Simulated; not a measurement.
Rock-salt CaTe, treated with r²SCAN+SOC (plane waves, PAW).

Settings: plane-wave cutoff 560 eV, 10×10×10 k mesh, Fermi–Dirac smearing 0.01 eV, PAW data made under PBE.

The volume scan:

```
V (Å³/atom)  E − E_lowest (meV/atom)  P (GPa)
-----------  -----------------------  -------
30.513                         16.19    2.805
31.162                          6.95    1.774
31.812                          1.68    0.843
32.461                          0.00    0.002
33.110                          1.56   -0.757
33.759                          6.04   -1.443
34.408                         13.16   -2.063
```

### Question
Fit the third-order Birch–Murnaghan equation and give B0 and B′.

### Answer
V0 = 32.462 Å³/atom, B0 = 39.9 GPa, B′ = 4.1 (fit to the energies at full precision).

Measured, for comparison: bulk modulus 41.8 GPa (temperature not stated, not corrected to a static lattice; as tabulated in Roshan et al. (2021), arXiv:2110.13857); equilibrium volume per atom 31.98 Å³/atom (room temperature, not corrected to a static lattice; as tabulated in Lucero et al. (2012), arXiv:1111.4515). Computed less measured: bulk modulus -4.5 % (against room or unstated temperature, where such soft solids are markedly softer), equilibrium volume per atom +1.5 %.

The computed numbers hold no vibrational or temperature effects.
